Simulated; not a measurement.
Is there room for another phase in Sc–B?

All numbers below come from DFT PBE, scalar-relativistic, plane waves, PAW. All cells share a 420 eV cutoff and Γ-centred k meshes spaced at most 0.3 Å⁻¹ (0.19 for metals, 2π included).

Formation energies are uncorrected and refer to the lowest elemental structures computed at the same level. These are static lattice energies at zero pressure. Larger cells and other orderings weren't all tried, so the list isn't exhaustive. The k mesh leaves about 4 meV/atom of noise in metals.

These phases were computed first (Pauling electronegativities: Sc 1.36, B 2.04):

| phase | x(B) | space group | V (Å³/atom) | ΔE_f (eV/atom) | gap on mesh (eV) |
| --- | --- | --- | --- | --- | --- |
| Sc3B | 0.250 | Pm-3n | 17.6 | 0.286 | 0.00 |
| Sc2B | 0.333 | I4/mmm | 16.9 | -0.045 | 0.00 |
| ScB | 0.500 | Cmcm | 13.5 | -0.530 | 0.00 |
| Sc2B3 | 0.600 | R-3m | 11.8 | -0.444 | 0.00 |
| ScB2 | 0.667 | P6/mmm | 10.0 | -0.843 | 0.00 |
| ScB3 | 0.750 | P6/mmm | 9.7 | -0.246 | 0.00 |

Question: How low must the formation energy of ScB12 be for it to be stable?

Answer: The hull vertices on either side are ScB2 (x = 2/3, -0.8427 eV/atom) and B (x = 1, 0.0000 eV/atom). The lever rule gives the share of atoms in B: w = (12/13 − 2/3) / (1 − 2/3) = 10/13. The tie line at x = 12/13 lies at 3/13 × (-0.8427) + 10/13 × (0.0000) = -0.1945 eV/atom. It must lie below that.

Question: The lowest structure found for ScB12 is this: Space group Fm-3m (No. 225), cubic, a = 7.409 Å. Sc has 24 B at 2.75 Å; B is coordinated by 5 B at 1.69–1.77 Å. Does it reach the hull?

Answer: Yes. It comes out at -0.211 eV/atom, 17 meV/atom below the line, with 7.8 Å³/atom, metallic.

Question: What does ScB12 do to the phases beside it?

Answer: They stay on the hull.

Time and hardware: 23 of the runs behind this (inputs of 2 to 13 atoms) took 0.82 s to 2.5 min of wall time each (median 35 s), on 1 to 8 threads of various Arm Neoverse and Intel Xeon processors (where recorded). Launch command of the longest: `dft run input.yaml --threads 1 --pin off --max-ram 2560MiB --backend cpu --events-out ev --progress --plain --runs-dir out`. Some hosts were shared, and the program was a development build.
